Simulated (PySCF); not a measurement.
# A workflow on CH6N2 (methylhydrazine), part 2 of 3

PySCF 2.14.0. The steps go on from the part before.

### Step 3. The harmonic vibrations at HSE12/6-31G(d) (spherical functions) (run 2)

Input file mol.xyz:

```xyz
9
CH6N2
C     -0.739335     0.790630    -0.591728
N      0.494255     0.191501    -0.136562
N      0.218684    -0.870773     0.749811
H     -1.422619     0.089781    -1.100502
H     -0.502101     1.603124    -1.284325
H     -1.266112     1.205189     0.269292
H      1.031481    -0.123434    -0.940948
H      0.026304    -1.741344     0.256088
H      1.035755    -1.015131     1.329535
```

Input file input.py:

```python
from pyscf import gto, dft, symm
from pyscf.hessian import thermo

molecule = gto.M(
    atom='mol.xyz',
    basis='6-31g*',
    max_memory=1860,
    verbose=4,
)

mf = dft.RKS(molecule)
mf.xc = 'hse12'
mf.kernel()

e_final = mf.e_tot
print('E(%s) = %.9f' % ('HSE12', e_final))
hess = mf.Hessian().kernel()
modes = thermo.harmonic_analysis(molecule, hess)
thermo.dump_normal_mode(molecule, modes)
symm.geom.TOLERANCE = 1e-3  # for the symmetry number
th = thermo.thermo(mf, modes['freq_au'], 200, 101325)
thermo.dump_thermo(molecule, th)
```

On the command line:

```bash
$ OMP_NUM_THREADS=1 python input.py
```

Standard output:

```text
PySCF version 2.14.0

[INPUT] num. atoms = 9
[INPUT] num. electrons = 26
[INPUT] charge = 0
[INPUT] spin (= nelec alpha-beta = 2S) = 0
[INPUT] symmetry False subgroup None
[INPUT] Mole.unit = angstrom
[INPUT] Symbol           X                Y                Z      unit          X                Y                Z       unit  Magmom
[INPUT]  1 C     -0.739335000000   0.790630000000  -0.591728000000 AA   -1.397140664305   1.494074165865  -1.118203860237 Bohr   0.0
[INPUT]  2 N      0.494255000000   0.191501000000  -0.136562000000 AA    0.934006585697   0.361884442580  -0.258064779023 Bohr   0.0
[INPUT]  3 N      0.218684000000  -0.870773000000   0.749811000000 AA    0.413252867824  -1.645522486666   1.416937435186 Bohr   0.0
[INPUT]  4 H     -1.422619000000   0.089781000000  -1.100502000000 AA   -2.688360289603   0.169661501190  -2.079647379536 Bohr   0.0
[INPUT]  5 H     -0.502101000000   1.603124000000  -1.284325000000 AA   -0.948833376870   3.029465303717  -2.427022504932 Bohr   0.0
[INPUT]  6 H     -1.266112000000   1.205189000000   0.269292000000 AA   -2.392604923025   2.277477138338   0.508888127536 Bohr   0.0
[INPUT]  7 H      1.031481000000  -0.123434000000  -0.940948000000 AA    1.949216592692  -0.233256454460  -1.778134017457 Bohr   0.0
[INPUT]  8 H      0.026304000000  -1.741344000000   0.256088000000 AA    0.049707355981  -3.290663248655   0.483936183788 Bohr   0.0
[INPUT]  9 H      1.035755000000  -1.015131000000   1.329535000000 AA    1.957293282149  -1.918319570556   2.512457023024 Bohr   0.0

nuclear repulsion = 84.6112905876961
number of shells = 30
number of NR pGTOs = 105
number of NR cGTOs = 54
basis = 6-31g*
ecp = {}

******** <class 'pyscf.dft.rks.RKS'> ********
method = RKS
initial guess = minao
damping factor = 0
level_shift factor = 0
DIIS = <class 'pyscf.scf.diis.CDIIS'>
diis_start_cycle = 1
diis_space = 8
diis_damp = 0
SCF conv_tol = 1e-09
SCF conv_tol_grad = None
SCF max_cycles = 50
direct_scf = True
direct_scf_tol = 1e-13
XC library pyscf.dft.libxc version 7.0.0
    S. Lehtola, C. Steigemann, M. J.T. Oliveira, and M. A.L. Marques.,  SoftwareX 7, 1–5 (2018)
XC functionals = hse12
radial grids:
    Treutler-Ahlrichs [JCP 102, 346 (1995); DOI:10.1063/1.469408] (M4) radial grids

becke partition: Becke, JCP 88, 2547 (1988); DOI:10.1063/1.454033
pruning grids: <function nwchem_prune>
grids dens level: 3
symmetrized grids: False
atomic radii adjust function: <function treutler_atomic_radii_adjust>
small_rho_cutoff = 0
Set gradient conv threshold to 3.16228e-05
Initial guess from minao.
tot grids = 100776
init E= -151.161496071574
  HOMO = -0.270719390271378  LUMO = 0.0407262599495937  gap/eV = 8.47487
cycle= 1 E= -150.973438822799  delta_E= 0.188  |g|= 0.329  |ddm|= 2.54
  HOMO = -0.183448552190858  LUMO = 0.0939655423550141  gap/eV = 7.54882
cycle= 2 E= -150.975844338951  delta_E= -0.00241  |g|= 0.324  |ddm|= 0.661
  HOMO = -0.232768155504441  LUMO = 0.0807580553711036  gap/eV = 8.53148
cycle= 3 E= -151.000607550812  delta_E= -0.0248  |g|= 0.042  |ddm|= 0.335
  HOMO = -0.228678327167351  LUMO = 0.0844155235870168  gap/eV = 8.51972
cycle= 4 E= -151.000959988593  delta_E= -0.000352  |g|= 0.0101  |ddm|= 0.0405
  HOMO = -0.229652315583529  LUMO = 0.0840768055660388  gap/eV = 8.53700
cycle= 5 E= -151.000980007344  delta_E= -2e-05  |g|= 0.00396  |ddm|= 0.0114
  HOMO = -0.229554923416795  LUMO = 0.0840429035845771  gap/eV = 8.53343
cycle= 6 E= -151.000983657845  delta_E= -3.65e-06  |g|= 0.000403  |ddm|= 0.00336
  HOMO = -0.22955555290377  LUMO = 0.0840617622424786  gap/eV = 8.53396
cycle= 7 E= -151.000983697469  delta_E= -3.96e-08  |g|= 5.73e-05  |ddm|= 0.000466
  HOMO = -0.229548408390013  LUMO = 0.0840607441188994  gap/eV = 8.53374
cycle= 8 E= -151.000983698144  delta_E= -6.75e-10  |g|= 3.39e-05  |ddm|= 0.000103
  HOMO = -0.229552355345259  LUMO = 0.0840607721849862  gap/eV = 8.53385
cycle= 9 E= -151.000983698376  delta_E= -2.32e-10  |g|= 7.67e-06  |ddm|= 3.06e-05
  HOMO = -0.229550722584601  LUMO = 0.0840613305490132  gap/eV = 8.53382
Extra cycle  E= -151.000983698372  delta_E= 4.43e-12  |g|= 9.1e-06  |ddm|= 1.27e-05
converged SCF energy = -151.000983698372
E(HSE12) = -151.000983698
Mode                                 0                   1                   2
Irrep
Freq [cm^-1]                      267.9875            304.2454            465.4122
Reduced mass [au]                   1.1438              1.1611              2.2903
Force const [Dyne/A]                0.0484              0.0633              0.2923
Char temp [K]                     385.5743            437.7413            669.6246
Normal mode                   x     y     z       x     y     z       x     y     z
       0   C                -0.00 -0.01  0.01    0.00 -0.06 -0.00    0.02 -0.08  0.08
       1   N                 0.01  0.05  0.05    0.04  0.05  0.03    0.11  0.02 -0.05
       2   N                -0.01 -0.04 -0.05   -0.01  0.04  0.01   -0.10  0.07 -0.06
       3   H                -0.15 -0.18  0.44    0.09 -0.15  0.01    0.05 -0.17  0.16
       4   H                -0.02 -0.37 -0.42   -0.08 -0.06 -0.03   -0.23  0.00  0.09
       5   H                 0.17  0.46 -0.11   -0.06 -0.10 -0.02    0.08 -0.24  0.19
       6   H                 0.06  0.11  0.06    0.01  0.01  0.01    0.03 -0.07 -0.07
       7   H                 0.08 -0.00 -0.15   -0.61  0.20 -0.06    0.06  0.03 -0.05
       8   H                -0.06 -0.04  0.02    0.20 -0.42 -0.40   -0.30  0.12  0.23
Mode                                 3                   4                   5
Irrep
Freq [cm^-1]                      841.6296            973.4763           1014.8301
Reduced mass [au]                   1.6036              1.2943              1.8051
Force const [Dyne/A]                0.6693              0.7226              1.0953
Char temp [K]                    1210.9176           1400.6156           1460.1146
Normal mode                   x     y     z       x     y     z       x     y     z
       0   C                -0.03  0.04 -0.03    0.04 -0.03 -0.02    0.09 -0.08  0.09
       1   N                 0.08  0.08 -0.00   -0.03  0.01 -0.05   -0.09 -0.01  0.01
       2   N                -0.05 -0.07  0.08   -0.08 -0.00  0.07   -0.02  0.07 -0.04
       3   H                 0.08 -0.07 -0.02   -0.15  0.07  0.10    0.18 -0.05 -0.09
       4   H                -0.10  0.04 -0.05   -0.10  0.07  0.06    0.38 -0.18  0.06
       5   H                -0.10 -0.00 -0.06    0.27 -0.09  0.16   -0.10  0.07 -0.10
       6   H                -0.45 -0.38 -0.19    0.38  0.16  0.19   -0.31 -0.07 -0.12
       7   H                 0.32 -0.01 -0.18    0.34  0.03 -0.19    0.21  0.08 -0.15
       8   H                 0.13 -0.06 -0.15    0.28  0.02 -0.39    0.11  0.12 -0.22
Mode                                 6                   7                   8
Irrep
Freq [cm^-1]                     1171.3581           1231.5191           1250.5756
Reduced mass [au]                   1.3305              2.0010              2.1765
Force const [Dyne/A]                1.0756              1.7880              2.0055
Char temp [K]                    1685.3235           1771.8818           1799.2999
Normal mode                   x     y     z       x     y     z       x     y     z
       0   C                 0.08  0.09  0.03    0.02  0.04 -0.08    0.10 -0.05 -0.05
       1   N                -0.05 -0.03 -0.03   -0.03 -0.08  0.12   -0.09  0.12 -0.01
       2   N                -0.01 -0.03  0.01    0.03  0.07 -0.07    0.02 -0.07  0.00
       3   H                 0.44 -0.37  0.17   -0.07 -0.07  0.18   -0.08 -0.00  0.12
       4   H                -0.35  0.00 -0.22   -0.27  0.15 -0.03   -0.02  0.08  0.07
       5   H                -0.25 -0.13 -0.06    0.16 -0.20  0.13    0.37 -0.16  0.17
       6   H                 0.04  0.15 -0.03   -0.15 -0.37  0.16   -0.26 -0.04 -0.06
       7   H                -0.04 -0.13  0.19    0.09  0.12 -0.17   -0.21 -0.10  0.18
       8   H                 0.09  0.15 -0.10    0.03  0.04 -0.08   -0.07  0.09  0.14
Mode                                 9                  10                  11
Irrep
Freq [cm^-1]                     1367.9944           1480.7184           1524.0520
Reduced mass [au]                   1.3101              1.1806              1.0814
Force const [Dyne/A]                1.4445              1.5251              1.4800
Char temp [K]                    1968.2393           2130.4241           2192.7715
Normal mode                   x     y     z       x     y     z       x     y     z
       0   C                -0.04 -0.02 -0.01    0.09 -0.07  0.02   -0.04 -0.01 -0.06
       1   N                 0.07  0.00  0.06    0.00 -0.01  0.01    0.00 -0.02 -0.00
       2   N                -0.05 -0.01 -0.06   -0.00  0.00 -0.00   -0.00  0.01  0.01
       3   H                -0.07  0.05 -0.03   -0.20  0.23 -0.03    0.14 -0.44  0.37
       4   H                 0.07  0.01  0.06   -0.53  0.27  0.19    0.25  0.37  0.49
       5   H                 0.06  0.06  0.02   -0.21  0.39 -0.38    0.07  0.24 -0.10
       6   H                -0.02 -0.00 -0.01   -0.06  0.04 -0.05   -0.03  0.16 -0.10
       7   H                -0.07 -0.32  0.47   -0.02  0.01 -0.01    0.04 -0.01  0.01
       8   H                 0.23  0.45 -0.36    0.00  0.04 -0.00   -0.01 -0.09  0.01
Mode                                12                  13                  14
Irrep
Freq [cm^-1]                     1532.6137           1564.4576           1732.3255
Reduced mass [au]                   1.1168              1.0759              1.0867
Force const [Dyne/A]                1.5456              1.5515              1.9214
Char temp [K]                    2205.0898           2250.9061           2492.4307
Normal mode                   x     y     z       x     y     z       x     y     z
       0   C                 0.04  0.01 -0.04    0.03  0.01  0.01    0.01 -0.00  0.00
       1   N                 0.03 -0.04  0.04   -0.01  0.04 -0.04   -0.02  0.02 -0.00
       2   N                -0.02  0.02  0.02    0.01 -0.02 -0.01   -0.01  0.06 -0.03
       3   H                -0.36  0.15  0.26   -0.29  0.02  0.39   -0.01  0.03 -0.00
       4   H                 0.09 -0.05 -0.09    0.26  0.00  0.10   -0.04 -0.01 -0.02
       5   H                -0.22 -0.38 -0.01   -0.49 -0.21 -0.18   -0.01 -0.01 -0.01
       6   H                -0.24  0.50 -0.38    0.21 -0.39  0.29    0.00 -0.09  0.07
       7   H                 0.07 -0.00  0.01   -0.07 -0.01  0.02    0.35 -0.35  0.46
       8   H                -0.00 -0.07 -0.01    0.01  0.09 -0.01   -0.09 -0.66 -0.05
Mode                                15                  16                  17
Irrep
Freq [cm^-1]                     3008.0014           3131.3871           3189.6144
Reduced mass [au]                   1.0576              1.0778              1.1027
Force const [Dyne/A]                5.6381              6.2267              6.6100
Char temp [K]                    4327.8442           4505.3689           4589.1450
Normal mode                   x     y     z       x     y     z       x     y     z
       0   C                -0.05 -0.03 -0.03    0.01  0.08 -0.00    0.04  0.00 -0.08
       1   N                -0.00 -0.00 -0.00    0.00 -0.00 -0.00   -0.00  0.00  0.00
       2   N                 0.00  0.00  0.00   -0.00 -0.00  0.00   -0.00 -0.00  0.00
       3   H                 0.56  0.61  0.43   -0.15 -0.15 -0.11    0.03  0.02 -0.00
       4   H                -0.05 -0.17  0.12   -0.18 -0.58  0.51   -0.11 -0.37  0.31
       5   H                 0.07 -0.08 -0.14    0.24 -0.17 -0.39   -0.38  0.31  0.64
       6   H                 0.01  0.00 -0.01   -0.00  0.00  0.00    0.01 -0.01 -0.03
       7   H                -0.00  0.01 -0.01   -0.00 -0.01 -0.00    0.00  0.00  0.00
       8   H                 0.00  0.00  0.00   -0.00  0.00  0.00   -0.00 -0.00  0.00
Mode                                18                  19                  20
Irrep
Freq [cm^-1]                     3466.5932           3494.5714           3625.0797
Reduced mass [au]                   1.0570              1.0731              1.0878
Force const [Dyne/A]                7.4840              7.7209              8.4222
Char temp [K]                    4987.6558           5027.9101           5215.6825
Normal mode                   x     y     z       x     y     z       x     y     z
       0   C                 0.00 -0.00 -0.00   -0.00 -0.00 -0.00   -0.00  0.00  0.00
       1   N                 0.01 -0.01 -0.02    0.04 -0.02 -0.05   -0.00  0.00  0.00
       2   N                -0.00  0.05  0.02    0.00 -0.02 -0.00    0.06  0.01  0.05
       3   H                -0.00  0.01  0.00    0.00  0.01  0.00   -0.00  0.00 -0.00
       4   H                -0.00 -0.00  0.00    0.00 -0.01  0.01    0.00  0.00 -0.00
       5   H                -0.01  0.01  0.01   -0.01  0.01  0.02   -0.00  0.00  0.00
       6   H                -0.17  0.09  0.23   -0.50  0.29  0.71    0.02 -0.01 -0.02
       7   H                -0.19 -0.73 -0.44    0.06  0.23  0.14   -0.04 -0.26 -0.15
       8   H                 0.23 -0.01  0.20   -0.09  0.01 -0.08   -0.73  0.11 -0.52
temperature 200.0000 [K]
pressure 101325.00 [Pa]
Rotational constants [GHz] 39.10256 9.74438 8.65907
Symmetry number 1
Zero-point energy (ZPE) 0.08347 [Eh]   219146.552 [J/mol]
                           tot       elec      trans        rot        vib
Entropy [J/mol/K]       244.647      0.000    148.216     87.503      8.928
Cv [J/mol/K]             42.092      0.000     12.472     12.472     17.148
Cp [J/mol/K]             50.406      0.000     20.786     12.472     17.148
Internal energy [J/mol]                      2494.338   2494.338 220406.127
Internal energy [Eh]   -150.91514  -151.00098
Enthalpy [J/mol]                             4157.230   2494.338 220406.127
Enthalpy [Eh]          -150.91450
Gibbs free energy [J/mol]                  -25485.919 -15006.213 218620.460
Gibbs free energy [Eh] -150.93314
```

It took 69 s on 1 thread of Arm Neoverse V2, shared host; peak memory 0.76 GiB.

[end of part 2 of 3]
